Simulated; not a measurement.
# B₂H (doublet): from Hartree-Fock to the top rungs at distance B1–B2 = 4.182 Å, cc-pVTZ, part 2 of 2

Gaussian basis; cc-pVTZ, core rule «outside noble gas», up to 2 orbitals frozen. The steps go on from the part before.

## Step 7: CCSDT(Q) on UHF

Input file in.yaml:

```yaml
crystal:
  periodic: [false, false, false]
  atoms:
    - {symbol: B, position_ang: [0.000000, 0.000000, 1.001519]}
    - {symbol: B, position_ang: [0.000000, 0.000000, -3.180481]}
    - {symbol: H, position_ang: [0.000000, 0.000000, 2.178963]}
basis:
  gaussian: {orbitals: cc-pVTZ}
magnetization: {spin_polarized: true, initial_magnetization: 1}
correlation: {method: ccsdt_q, electrons: outside_noble_gas}
```

On the command line:

```console
$ dft run in.yaml --threads 2 --pin off --events-out ev --progress --plain --max-ram 16896MiB --backend cuda --devices 0, --max-vram 18GiB
```

The program printed, shortened:

```text
Functional definition: HF
  name "HF"
  cite "Fock, Z. Phys. 61, 126 (1930) doi:10.1007/BF01340294"
  parent pbe
[...]
819 factors; integrals over basis functions are off by at most 2.1e-7 eV
[...]
mean field -1351.56344609 eV, -49.6690405213 hartree, gradient 4.6e-10 eV, S^2 1.241376; 40 other end points of the search recorded, 0 dependent functions left out
determinant -1351.56344609 eV, -49.6690405213 hartree, with singles and doubles -1355.88658621 eV, -49.8279129902 hartree
determinant -1351.56034163 eV, -49.6689264345 hartree, with singles and doubles -1355.88775558 eV, -49.8279559639 hartree
determinant -1351.47868092 eV, -49.6659254586 hartree, with singles and doubles -1355.78451142 eV, -49.8241618111 hartree
determinant -1351.26805407 eV, -49.6581850646 hartree, with singles and doubles -1355.88924606 eV, -49.8280107381 hartree
[...]
determinant -1351.56344609 eV, -49.6690405213 hartree, with singles and doubles -1355.81557056 eV, -49.8253032131 hartree
determinant -1351.56034163 eV, -49.6689264345 hartree, with singles and doubles -1355.81561256 eV, -49.8253047567 hartree
determinant -1351.47868092 eV, -49.6659254586 hartree, with singles and doubles -1355.72714232 eV, -49.8220535354 hartree
determinant -1351.26805407 eV, -49.6581850646 hartree, with singles and doubles -1355.73361141 eV, -49.8222912702 hartree
2 core orbitals not correlated: weight in the atoms' cores, before any rotation towards them, 1.000 or more for the frozen orbitals, at most 0.000 for the correlated occupied ones
reference -1351.56034163 eV, -49.6689264345 hartree; 4, 3 occupied and 68, 69 virtual orbitals, 819 factors
second order -2.86536136 eV of doubles, -0.00000000 eV of singles
cycle   1  -3.52211608 eV  change   -6.6e-1 eV  update   8.6e-2
[...]
cycle  50  -4.37680597 eV  change    3.3e-7 eV  update   8.6e-7
perturbative correction -0.00228995 eV, -0.0000841542 hartree
Total energy: -1355.93943755 eV, -49.8298552413 hartree
```

Wall time 17 s (1 × H100 (card shared with other runs) with 2 threads of AMD EPYC 7R13, shared host); peak host memory 0.88 GiB.

From the report: ⟨S²⟩ of the determinant 1.238 (pure doublet: 0.75); correlation -4.3791 eV; T1 0.124; largest double amplitude 0.10.

## Step 8: CASSCF and MRCISD+Q, 3 electrons in 3 orbitals

Changes to in.yaml since step 7:

```diff
@@ -8,3 +8,3 @@
   gaussian: {orbitals: cc-pVTZ}
-magnetization: {spin_polarized: true, initial_magnetization: 1}
-correlation: {method: ccsdt_q, electrons: outside_noble_gas}
+magnetization: {spin_polarized: false, initial_magnetization: 1}
+correlation: {method: fic_mrcisd_q, electrons: outside_noble_gas, active_space: {window: {electrons: 3, orbitals: 3}}}
```

Same command.

The program printed, shortened:

```text
Functional definition: HF
  name "HF"
  cite "Fock, Z. Phys. 61, 126 (1930) doi:10.1007/BF01340294"
  parent pbe
[...]
425 factors; integrals over basis functions are off by at most 1.3e-3 eV
[...]
mean field -1351.27766713 eV, -49.6585383382 hartree, gradient 3.0e-6 eV, S^2 0.750000; 9 other end points of the search recorded, 0 dependent functions left out
reference -1351.27766713 eV, -49.6585383382 hartree; 6, 5 occupied and 68, 69 virtual orbitals, 425 factors
state -1351.88843565 eV, -49.6809836673 hartree
contracted CI cycle   1: correlation 0.00000000 eV, 0.0000000000 hartree, residual 1.46e1 eV
contracted CI cycle   2: correlation -3.44918080 eV, -0.1267550566 hartree, residual 3.35e0 eV
contracted CI cycle   3: correlation -3.65195906 eV, -0.1342070202 hartree, residual 1.07e0 eV
contracted CI cycle   4: correlation -3.67577221 eV, -0.1350821374 hartree, residual 4.05e-1 eV
contracted CI cycle   5: correlation -3.68002944 eV, -0.1352385874 hartree, residual 2.20e-1 eV
contracted CI cycle   6: correlation -3.68129660 eV, -0.1352851548 hartree, residual 9.71e-2 eV
contracted CI cycle   7: correlation -3.68147487 eV, -0.1352917061 hartree, residual 3.05e-2 eV
contracted CI cycle   8: correlation -3.68149064 eV, -0.1352922857 hartree, residual 1.20e-2 eV
contracted CI cycle   9: correlation -3.68149362 eV, -0.1352923952 hartree, residual 5.10e-3 eV
contracted CI cycle  10: correlation -3.68149411 eV, -0.1352924133 hartree, residual 2.21e-3 eV
contracted CI cycle  11: correlation -3.68149420 eV, -0.1352924165 hartree, residual 8.89e-4 eV
state -1351.88843565 eV, -49.6809836673 hartree; corrected -1355.97295742 eV, -49.8310870735 hartree
Total energy: -1355.97295742 eV, -49.8310870735 hartree
```

Run time: 3.6 s. Hardware: 1 × H100 (card shared with other runs) with 2 threads of AMD EPYC 7R13, shared host; peak host memory 0.83 GiB.

From the report: 2 determinants; active occupations 1.90, 1.00, 0.10.

## Step 9: CASSCF and NEVPT2, 3 electrons in 3 orbitals

Changes to in.yaml since step 8:

```diff
@@ -9,2 +9,2 @@
 magnetization: {spin_polarized: false, initial_magnetization: 1}
-correlation: {method: fic_mrcisd_q, electrons: outside_noble_gas, active_space: {window: {electrons: 3, orbitals: 3}}}
+correlation: {method: sc_nevpt2, electrons: outside_noble_gas, active_space: {window: {electrons: 3, orbitals: 3}}}
```

The command is unchanged.

The program printed, shortened:

```text
Functional definition: HF
  name "HF"
  cite "Fock, Z. Phys. 61, 126 (1930) doi:10.1007/BF01340294"
  parent pbe
[...]
425 factors; integrals over basis functions are off by at most 1.3e-3 eV
[...]
mean field -1351.27766713 eV, -49.6585383382 hartree, gradient 3.0e-6 eV, S^2 0.750000; 9 other end points of the search recorded, 0 dependent functions left out
reference -1351.27766713 eV, -49.6585383382 hartree; 6, 5 occupied and 68, 69 virtual orbitals, 425 factors
state -1351.88843565 eV, -49.6809836673 hartree
state -1351.88843565 eV, -49.6809836673 hartree; corrected -1354.69560924 eV, -49.7841453939 hartree
Total energy: -1354.69560924 eV, -49.7841453939 hartree
```

It took 3.4 s on 1 × H100 (card shared with other runs) with 2 threads of AMD EPYC 7R13, shared host; peak host memory 0.81 GiB.

From the report: 2 determinants; active occupations 1.90, 1.00, 0.10.

## Step 10: CASSCF and MRCISD+Q, 7 electrons in 9 orbitals

Changes to in.yaml since step 9:

```diff
@@ -9,2 +9,2 @@
 magnetization: {spin_polarized: false, initial_magnetization: 1}
-correlation: {method: sc_nevpt2, electrons: outside_noble_gas, active_space: {window: {electrons: 3, orbitals: 3}}}
+correlation: {method: fic_mrcisd_q, electrons: outside_noble_gas, active_space: {window: {electrons: 7, orbitals: 9}, shells: [{species: B, l: s, shell: 2}, {species: B, l: p, shell: 2}, {species: H, l: s, shell: 1}]}}
```

Same command.

The program printed, shortened:

```text
Functional definition: HF
  name "HF"
  cite "Fock, Z. Phys. 61, 126 (1930) doi:10.1007/BF01340294"
  parent pbe
[...]
819 factors; integrals over basis functions are off by at most 2.1e-7 eV
[...]
mean field -1351.27767424 eV, -49.6585385994 hartree, gradient 1.5e-6 eV, S^2 0.750000; 10 other end points of the search recorded, 0 dependent functions left out
reference -1351.27767424 eV, -49.6585385994 hartree; 6, 5 occupied and 68, 69 virtual orbitals, 819 factors
state -1353.68806012 eV, -49.7471186468 hartree
contracted CI cycle   1: correlation 0.00000000 eV, 0.0000000000 hartree, residual 1.20e1 eV
contracted CI cycle   2: correlation -2.02694734 eV, -0.0744889410 hartree, residual 2.78e0 eV
contracted CI cycle   3: correlation -2.13528229 eV, -0.0784701766 hartree, residual 6.83e-1 eV
contracted CI cycle   4: correlation -2.14135654 eV, -0.0786934013 hartree, residual 1.75e-1 eV
contracted CI cycle   5: correlation -2.14175594 eV, -0.0787080791 hartree, residual 4.59e-2 eV
contracted CI cycle   6: correlation -2.14178237 eV, -0.0787090505 hartree, residual 1.26e-2 eV
contracted CI cycle   7: correlation -2.14178423 eV, -0.0787091189 hartree, residual 3.54e-3 eV
contracted CI cycle   8: correlation -2.14178438 eV, -0.0787091244 hartree, residual 9.54e-4 eV
state -1353.68806012 eV, -49.7471186468 hartree; corrected -1355.93293994 eV, -49.8296164586 hartree
Total energy: -1355.93293994 eV, -49.8296164586 hartree
Checks for a lower state left out: starts, orbital_swaps
```

Run time: 6 s. Hardware: 1 × H100 (card shared with other runs) with 2 threads of AMD EPYC 7R13, shared host; peak host memory 0.86 GiB.

From the report: 2,652 determinants; active occupations 1.98, 1.89, 1.85, 1.00, 0.08, 0.08, 0.06, 0.05, 0.02.

## Step 11: CASSCF and NEVPT2, 7 electrons in 9 orbitals

Input file in.yaml:

```yaml
crystal:
  periodic: [false, false, false]
  atoms:
    - {symbol: B, position_ang: [0.000000, 0.000000, 1.001519]}
    - {symbol: B, position_ang: [0.000000, 0.000000, -3.180481]}
    - {symbol: H, position_ang: [0.000000, 0.000000, 2.178963]}
basis:
  gaussian: {orbitals: cc-pVTZ}
magnetization: {spin_polarized: false, initial_magnetization: 1}
correlation: {method: sc_nevpt2, electrons: outside_noble_gas, active_space: {window: {electrons: 7, orbitals: 9}, shells: [{species: B, l: s, shell: 2}, {species: B, l: p, shell: 2}, {species: H, l: s, shell: 1}]}}
```

On the command line:

```console
$ dft run in.yaml --threads 1 --pin off --events-out ev --progress --plain --max-ram 2816MiB --backend cpu
```

The program printed, shortened:

```text
Functional definition: HF
  name "HF"
  cite "Fock, Z. Phys. 61, 126 (1930) doi:10.1007/BF01340294"
  parent pbe
[...]
819 factors; integrals over basis functions are off by at most 2.1e-7 eV
[...]
mean field -1351.27767424 eV, -49.6585385994 hartree, gradient 1.5e-6 eV, S^2 0.750000; 9 other end points of the search recorded, 0 dependent functions left out
reference -1351.27767424 eV, -49.6585385994 hartree; 6, 5 occupied and 68, 69 virtual orbitals, 819 factors
state -1353.68806012 eV, -49.7471186468 hartree
state -1353.68806012 eV, -49.7471186468 hartree; corrected -1355.27672770 eV, -49.8055011033 hartree
Total energy: -1355.27672770 eV, -49.8055011033 hartree
Checks for a lower state left out: starts, orbital_swaps
```

It took 7.5 s on 1 thread of AMD EPYC 7R13, shared host.

From the report: 2,652 determinants; active occupations 1.98, 1.89, 1.85, 1.00, 0.08, 0.08, 0.06, 0.05, 0.02.

## Step 12: How many determinants matter

Natural occupations of the CASSCF valence state about the gap (report; correlated orbitals 1 to 9): 1.984, 1.890, 1.847, 1.000, 0.077, 0.076, 0.056, 0.054, 0.016. The count of effectively unpaired electrons, Σ n²(2 − n)², is 1.19; a single determinant of this spin has 1.

## Step 13: Misses and costs

The yardstick is UCCSDT(Q), where the cluster series has nearly closed. Rows without a time are mean-field rows or come out of runs for another level: lower rungs of the coupled-cluster runs, CASSCF and MRCISD of the multireference runs, or the Hartree-Fock search.

Differences are taken before rounding.

| method | energy from the lowest ROHF (kcal/mol) | from UCCSDT(Q) (kcal/mol) | time |
| --- | --- | --- | --- |
| ROHF | 0.00 | +107.50 |  |
| UHF | -6.59 | +100.91 | 3.1 s |
| RMP2 | -76.51 | +30.99 |  |
| UMP2 | -72.59 | +34.91 |  |
| RCCSD | -104.68 | +2.82 |  |
| UCCSD | -104.65 | +2.86 |  |
| RCCSD(T) | -106.91 | +0.60 | 11 s |
| UCCSD(T) | -106.83 | +0.67 | 30 s |
| BCCD(T) | -106.90 | +0.60 | 11 s |
| RCCSDT | -107.46 | +0.05 |  |
| UCCSDT | -107.45 | +0.05 |  |
| RCCSDT(Q) | -107.51 | 0.00 | 19 s (GPU) |
| UCCSDT(Q) | -107.50 | 0 | 17 s (GPU) |
| CASSCF pair | -14.08 | +93.42 |  |
| NEVPT2 pair | -78.82 | +28.68 | 3.4 s (GPU) |
| MRCISD pair | -98.98 | +8.52 |  |
| MRCISD+Q pair | -108.28 | -0.77 | 3.6 s (GPU) |
| CASSCF valence | -55.58 | +51.92 |  |
| NEVPT2 valence | -92.22 | +15.28 | 7.5 s |
| MRCISD valence | -104.98 | +2.53 |  |
| MRCISD+Q valence | -107.35 | +0.15 | 6 s (GPU) |

Some runs used a GPU and others CPU threads alone; cost is compared among the CPU runs only.

Among the levels timed on like hardware, those that no quicker one beats, quickest first: UHF (3.1 s, +100.91 kcal/mol); NEVPT2 valence (7.5 s, +15.28 kcal/mol); RCCSD(T) (11 s, +0.60 kcal/mol).

## Step 14: What came out

This closing draws on all 2 parts.

| quantity | value |
| --- | --- |
| UCCSDT(Q) from the ROHF energy | -4.6618 eV |
| RMP2 from UCCSDT(Q) | +30.99 kcal/mol |
| UMP2 from UCCSDT(Q) | +34.91 kcal/mol |
| RCCSD from UCCSDT(Q) | +2.82 kcal/mol |
| RCCSD(T) from UCCSDT(Q) | +0.60 kcal/mol |
| UCCSD(T) from UCCSDT(Q) | +0.67 kcal/mol |
| RCCSDT(Q) from UCCSDT(Q) | 0.00 kcal/mol |
| NEVPT2 pair from UCCSDT(Q) | +28.68 kcal/mol |
| MRCISD+Q pair from UCCSDT(Q) | -0.77 kcal/mol |
| NEVPT2 valence from UCCSDT(Q) | +15.28 kcal/mol |
| levels within 1 kcal/mol (43 meV) | RCCSD(T), UCCSD(T), BCCD(T), RCCSDT, UCCSDT, RCCSDT(Q), MRCISD+Q pair, MRCISD+Q valence |
| T1 diagnostic | 0.018 |
| effectively unpaired electrons | 1.19 |

In words: RCCSD(T) misses by +0.60 kcal/mol, 0.6 % of the correlation energy. One determinant dominates. Of the multireference levels listed MRCISD+Q valence comes nearest in total energy (+0.15 kcal/mol), which doesn't show that its space is the better one. These misses are within one basis, not against nature; the frozen cores of restricted and unrestricted runs differ, which can shift their rows.

For cost: RCCSD(T) gets within 0.60 kcal/mol in 11 s; the quickest level in the cost chart, UHF, takes 3.1 s and misses by 100.91 kcal/mol.
